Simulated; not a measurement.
**CH₂B (quartet): correlated methods under varied settings at scale of all distances = 1.000**

What do other methods and options give for CH₂B (quartet) at this geometry, and how long do they take?

Method: the settings change from run to run; program: unnamed code, Gaussian basis.

15 further runs of the same task are left out: 13 that didn't finish, 2 set aside as unsound or not needed. Runs told in other sessions of the task aren't counted.

### 1 The system

The geometry derives from a PBE0/def2-TZVP stationary point (not a proven minimum). All distances are scaled together.

4 atoms, charge 0, spin multiplicity 4.

Atoms are counted from 1 here; the program's logs count them from 0.

Bond lengths: B1–C2 1.505 Å, C2–H3 1.092 Å, C2–H4 1.092 Å. Angles: B1–C2–H3 123.3°, B1–C2–H4 123.3°, H3–C2–H4 113.4°.

Geometry (Å):

```xyz
4
charge 0, multiplicity 4
B     0.00000    0.00000    0.89883
C     0.00000    0.00000   -0.60657
H     0.00000   -0.91270   -1.20638
H     0.00000    0.91270   -1.20638
```

### 2 HF (ROHF)/cc-pVDZ

Input file in.yaml:

```yaml
crystal:
  periodic: [false, false, false]
  atoms:
    - {symbol: B, position_ang: [0.000000, 0.000000, 0.898833]}
    - {symbol: C, position_ang: [0.000000, 0.000000, -0.606573]}
    - {symbol: H, position_ang: [0.000000, -0.912704, -1.206376]}
    - {symbol: H, position_ang: [0.000000, 0.912704, -1.206376]}
basis:
  gaussian: {orbitals: cc-pVDZ}
magnetization: {spin_polarized: false, initial_magnetization: 3}
hamiltonian: {xc: hf}
output: {orbitals: {seedname: orbitals}}
```

The run is started by

```console
$ dft run in.yaml --threads 1 --pin off --events-out ev --progress --plain --max-ram 2393MiB
```

Log:

```text
Functional definition: HF
  name "HF"
  cite "Fock, Z. Phys. 61, 126 (1930) doi:10.1007/BF01340294"
  parent pbe
  exchange = exact_x
  correlation = 0
352 factors; integrals over basis functions are off by at most 1.0e-3 eV
mean field evaluation 1: about -1727.5708 eV, gradient 1.2e1 eV
mean field evaluation 2: about -1727.5717 eV, gradient 1.2e1 eV
mean field evaluation 4: about -1729.2258 eV, gradient 9.4e-1 eV
mean field evaluation 8: about -1729.2364 eV, gradient 7.2e-4 eV
mean field evaluation 16: about -1728.9009 eV, gradient 1.5e0 eV
mean field evaluation 32: about -1729.2339 eV, gradient 3.8e-1 eV
mean field -1729.23639044 eV, -63.5482652303 hartree, gradient 1.1e-5 eV, S^2 3.750000; 0 other end points of the search recorded, 0 dependent functions left out
reference -1729.23639044 eV, -63.5482652303 hartree; 8, 5 occupied and 30, 33 virtual orbitals, 352 factors
Total energy: -1729.23639044 eV, -63.5482652303 hartree
```

It took 0.18 s on 1 thread of Arm Neoverse V1, shared host.

### 3 NEVPT2(3,5)/6-31G

Edit in.yaml of step 2 so:

```diff
@@ -8,5 +8,6 @@
 basis:
-  gaussian: {orbitals: cc-pVDZ}
+  gaussian: {orbitals: 6-31G}
 magnetization: {spin_polarized: false, initial_magnetization: 3}
-hamiltonian: {xc: hf}
-output: {orbitals: {seedname: orbitals}}
+correlation: {method: sc_nevpt2, electrons: valence, active_space: {window: {electrons: 3, orbitals: 5}, states: [{multiplicity: 4, weights: [1, 1]}]}}
+accuracy: high
+output: {forces: true}
```

Same command.

Log:

```text
Functional definition: HF
  name "HF"
  cite "Fock, Z. Phys. 61, 126 (1930) doi:10.1007/BF01340294"
  parent pbe
  exchange = exact_x
  correlation = 0
540 factors; integrals over basis functions are off by at most 2.7e-9 eV
mean field evaluation 1: about -1726.9645 eV, gradient 1.1e1 eV
mean field evaluation 2: about -1726.9658 eV, gradient 1.1e1 eV
mean field evaluation 4: about -1728.5353 eV, gradient 1.4e0 eV
mean field evaluation 8: about -1728.5476 eV, gradient 6.7e-4 eV
mean field evaluation 16: about -1728.5468 eV, gradient 2.5e-1 eV
mean field -1728.54757114 eV, -63.5229515879 hartree, gradient 9.3e-9 eV, S^2 3.750000; 2 other end points of the search recorded, 0 dependent functions left out
reference -1728.54757114 eV, -63.5229515879 hartree; 8, 5 occupied and 14, 17 virtual orbitals, 540 factors
state -1728.57068594 eV, -63.5238010410 hartree
state -1727.25601874 eV, -63.4754879123 hartree
state -1728.57068594 eV, -63.5238010410 hartree; corrected -1731.14077476 eV, -63.6182500632 hartree
state -1727.25601874 eV, -63.4754879123 hartree; corrected -1729.67158855 eV, -63.5642584659 hartree
the calculation of the forces begins
Total energy: -1730.40618166 eV, -63.5912542645 hartree
Atom 0 at     0.000000     0.000000     0.898833 Å, force    -0.000000    -0.000000     2.166124 eV/Å
Atom 1 at     0.000000     0.000000    -0.606573 Å, force     0.000000    -0.000000    -2.317579 eV/Å
Atom 2 at     0.000000    -0.912704    -1.206376 Å, force    -0.000000    -0.012093     0.075727 eV/Å
Atom 3 at     0.000000     0.912704    -1.206376 Å, force    -0.000000     0.012093     0.075727 eV/Å
Dipole moment:    -0.000000    -0.000000    -0.217061 e Å
```

Wall time 0.63 s (1 thread of Arm Neoverse V1, shared host).

From the report: 4 determinants; active occupations (of the averaged states) 1.00, 1.00, 0.50, 0.50, 0.00.

### 4 BCCD(T) on ROHF/6-31G

Edit in.yaml of step 3 so:

```diff
@@ -10,4 +10,3 @@
 magnetization: {spin_polarized: false, initial_magnetization: 3}
-correlation: {method: sc_nevpt2, electrons: valence, active_space: {window: {electrons: 3, orbitals: 5}, states: [{multiplicity: 4, weights: [1, 1]}]}}
-accuracy: high
-output: {forces: true}
+correlation: {method: bccd_t, electrons: all}
+scf: {lower_state_search: full}
```

Launched as before.

Log:

```text
Functional definition: HF
  name "HF"
  cite "Fock, Z. Phys. 61, 126 (1930) doi:10.1007/BF01340294"
  parent pbe
  exchange = exact_x
  correlation = 0
317 factors; integrals over basis functions are off by at most 2.6e-4 eV
mean field evaluation 1: about -1726.9645 eV, gradient 1.1e1 eV
mean field evaluation 2: about -1726.9658 eV, gradient 1.1e1 eV
mean field evaluation 4: about -1728.5353 eV, gradient 1.4e0 eV
mean field evaluation 8: about -1728.5475 eV, gradient 6.7e-4 eV
mean field evaluation 16: about -1728.5461 eV, gradient 1.3e-1 eV
mean field evaluation 32: about -1677.7849 eV, gradient 7.6e1 eV
mean field evaluation 64: about -1728.5475 eV, gradient 1.9e-6 eV
mean field evaluation 96: about -1728.5475 eV, gradient 3.4e-4 eV
mean field -1728.54753783 eV, -63.5229503635 hartree, gradient 1.7e-6 eV, S^2 3.750000; 8 other end points of the search recorded, 0 dependent functions left out
mean field evaluation 128: about -1728.5818 eV, gradient 4.3e-4 eV
determinant -1728.54753783 eV, -63.5229503635 hartree, with singles and doubles -1731.68935201 eV, -63.6384099052 hartree
determinant -1727.27696346 eV, -63.4762576168 hartree, with singles and doubles -1730.29257499 eV, -63.5870792963 hartree
reference -1728.54753783 eV, -63.5229503635 hartree; 8, 5 occupied and 14, 17 virtual orbitals, 317 factors
second order -2.53855424 eV of doubles, -0.02260884 eV of singles
cycle   1  -3.13847879 eV  change    3.3e-3 eV  update   4.3e-3
cycle   2  -3.13790560 eV  change    5.7e-4 eV  update   7.7e-4
cycle   3  -3.13760240 eV  change    3.0e-4 eV  update   3.1e-4
cycle   4  -3.13754655 eV  change    5.6e-5 eV  update   9.8e-5
cycle   5  -3.13754378 eV  change    2.8e-6 eV  update   2.8e-5
cycle   6  -3.13754084 eV  change    2.9e-6 eV  update   9.7e-6
perturbative correction -0.06192549 eV, -0.0022757196 hartree
Total energy: -1731.74700415 eV, -63.6405285823 hartree
```

It took 0.75 s on 1 thread of Arm Neoverse V1, shared host.

From the report: correlation -3.1995 eV; largest double amplitude 0.04.

### 5 NEVPT4(SD)(3,8)/6-31G

Edit in.yaml of step 4 so:

```diff
@@ -10,3 +10,2 @@
 magnetization: {spin_polarized: false, initial_magnetization: 3}
-correlation: {method: bccd_t, electrons: all}
-scf: {lower_state_search: full}
+correlation: {method: fic_nevpt4_sd, electrons: outside_noble_gas, active_space: {window: {electrons: 3, orbitals: 8}}}
```

Launched as before.

Log:

```text
Functional definition: HF
  name "HF"
  cite "Fock, Z. Phys. 61, 126 (1930) doi:10.1007/BF01340294"
  parent pbe
  exchange = exact_x
  correlation = 0
317 factors; integrals over basis functions are off by at most 2.6e-4 eV
mean field evaluation 1: about -1726.9645 eV, gradient 1.1e1 eV
mean field evaluation 2: about -1726.9658 eV, gradient 1.1e1 eV
mean field evaluation 4: about -1728.5353 eV, gradient 1.4e0 eV
mean field evaluation 8: about -1728.5475 eV, gradient 6.7e-4 eV
mean field evaluation 16: about -1728.4352 eV, gradient 1.2e0 eV
mean field -1728.54753783 eV, -63.5229503635 hartree, gradient 1.7e-6 eV, S^2 3.750000; 2 other end points of the search recorded, 0 dependent functions left out
reference -1728.54753783 eV, -63.5229503635 hartree; 8, 5 occupied and 14, 17 virtual orbitals, 317 factors
state -1728.70815924 eV, -63.5288530917 hartree
state -1728.70815924 eV, -63.5288530917 hartree; corrected -1731.60862632 eV, -63.6354432907 hartree
Total energy: -1731.60862632 eV, -63.6354432907 hartree
```

Wall time 1.6 s (1 thread of Arm Neoverse V1, shared host).

From the report: 18 determinants; active occupations 1.00, 1.00, 1.00, 0.00, 0.00, 0.00, 0.00, 0.00.

### 6 CCSD on ROHF/6-31G

Edit in.yaml of step 5 so:

```diff
@@ -10,2 +10,2 @@
 magnetization: {spin_polarized: false, initial_magnetization: 3}
-correlation: {method: fic_nevpt4_sd, electrons: outside_noble_gas, active_space: {window: {electrons: 3, orbitals: 8}}}
+correlation: {method: ccsd, electrons: all, diis_vectors: 12}
```

The command is unchanged.

Log:

```text
Functional definition: HF
  name "HF"
  cite "Fock, Z. Phys. 61, 126 (1930) doi:10.1007/BF01340294"
  parent pbe
  exchange = exact_x
  correlation = 0
317 factors; integrals over basis functions are off by at most 2.6e-4 eV
mean field evaluation 1: about -1726.9645 eV, gradient 1.1e1 eV
mean field evaluation 2: about -1726.9658 eV, gradient 1.1e1 eV
mean field evaluation 4: about -1728.5353 eV, gradient 1.4e0 eV
mean field evaluation 8: about -1728.5475 eV, gradient 6.7e-4 eV
mean field evaluation 16: about -1728.5461 eV, gradient 1.3e-1 eV
mean field evaluation 32: about -1727.2770 eV, gradient 2.2e-4 eV
mean field -1728.54753783 eV, -63.5229503635 hartree, gradient 1.7e-6 eV, S^2 3.750000; 3 other end points of the search recorded, 0 dependent functions left out
determinant -1728.54753783 eV, -63.5229503635 hartree, with singles and doubles -1731.68935201 eV, -63.6384099052 hartree
determinant -1727.27696346 eV, -63.4762576168 hartree, with singles and doubles -1730.29257499 eV, -63.5870792963 hartree
reference -1728.54753783 eV, -63.5229503635 hartree; 8, 5 occupied and 14, 17 virtual orbitals, 317 factors
second order -2.53855424 eV of doubles, -0.02260884 eV of singles
cycle   1  -3.14178196 eV  change    3.2e-5 eV  update   2.4e-4
cycle   2  -3.14176246 eV  change    2.0e-5 eV  update   1.5e-4
cycle   3  -3.14175434 eV  change    8.1e-6 eV  update   3.5e-5
cycle   4  -3.14175884 eV  change   -4.5e-6 eV  update   1.6e-5
cycle   5  -3.14177584 eV  change   -1.7e-5 eV  update   4.4e-6
cycle   6  -3.14177943 eV  change   -3.6e-6 eV  update   7.9e-7
Total energy: -1731.68931726 eV, -63.6384086282 hartree
```

Run time: 0.52 s. Hardware: 1 thread of Arm Neoverse V1, shared host.

From the report: correlation -3.1418 eV; T1 0.014; largest double amplitude 0.04.

### 7 NEVPT4(SD)(3,4)/6-31G

Edit in.yaml of step 6 so:

```diff
@@ -10,2 +10,3 @@
 magnetization: {spin_polarized: false, initial_magnetization: 3}
-correlation: {method: ccsd, electrons: all, diis_vectors: 12}
+correlation: {method: fic_nevpt4_sd, electrons: outside_noble_gas, active_space: {window: {electrons: 3, orbitals: 4}}}
+scf: {lower_state_search: off}
```

The command is unchanged.

Log:

```text
Functional definition: HF
  name "HF"
  cite "Fock, Z. Phys. 61, 126 (1930) doi:10.1007/BF01340294"
  parent pbe
  exchange = exact_x
  correlation = 0
these checks for a lower state are left out or cut short: stability, starts, cluster_reference, orbital_swaps, neighbouring_geometries, increment
317 factors; integrals over basis functions are off by at most 2.6e-4 eV
mean field evaluation 1: about -1726.9645 eV, gradient 1.1e1 eV
mean field evaluation 2: about -1726.9658 eV, gradient 1.1e1 eV
mean field evaluation 4: about -1728.5353 eV, gradient 1.4e0 eV
mean field evaluation 8: about -1728.5475 eV, gradient 6.7e-4 eV
mean field -1728.54753783 eV, -63.5229503635 hartree, gradient 1.7e-6 eV, S^2 3.750000; 0 other end points of the search recorded, 0 dependent functions left out
reference -1728.54753783 eV, -63.5229503635 hartree; 8, 5 occupied and 14, 17 virtual orbitals, 317 factors
state -1728.54753783 eV, -63.5229503635 hartree
state -1728.54753783 eV, -63.5229503635 hartree; corrected -1731.59551342 eV, -63.6349614005 hartree
WARN: 1 active orbitals are nearly empty or full. The corrections depend on them more than the energy does, and are more stable in an active space without them
Total energy: -1731.59551342 eV, -63.6349614005 hartree
Checks for a lower state left out: stability, starts, cluster_reference, orbital_swaps, neighbouring_geometries, increment
```

It took 0.42 s on 1 thread of Arm Neoverse V1, shared host.

From the report: 2 determinants; active occupations 1.00, 1.00, 1.00, 0.00. The report marks this result as in doubt.

### 8 All runs side by side

Where basis and cores are those of an earlier FCI/6-31G run (-1731.7035 eV), and the records show the same count of frozen orbitals and kind of state, the miss against it is given; a blank cell means that this couldn't be shown. † marks a result that the program doubts.

```
                                     level         correlated  functions  energy (eV)  from FCI (meV)    time
                         HF (ROHF)/cc-pVDZ                            38   -1729.2364                  0.18 s
NEVPT2(3,5)/6-31G (mean of several states)            valence         22   -1730.4062                  0.63 s
                     BCCD(T) on ROHF/6-31G                all         22   -1731.7470                  0.75 s
                     NEVPT4(SD)(3,8)/6-31G  outside noble gas         22   -1731.6086            94.9   1.6 s
                        CCSD on ROHF/6-31G                all         22   -1731.6893                  0.52 s
                   NEVPT4(SD)(3,4)/6-31G †  outside noble gas         22   -1731.5955           108.0  0.42 s
```

### 9 Outcome

| quantity | value |
| --- | --- |
| runs | 6 |
| quickest | HF (ROHF)/cc-pVDZ, 0.18 s |
| slowest | NEVPT4(SD)(3,8)/6-31G, 1.6 s |

In words: Total energies in different bases, with other cores or another treatment of relativity can't be set against each other. NEVPT4(SD)(3,8)/6-31G took 9 times as long as HF (ROHF)/cc-pVDZ; the jobs differ in more than the method. Among the correlated runs with a miss given, it spans +95 to +108 meV.
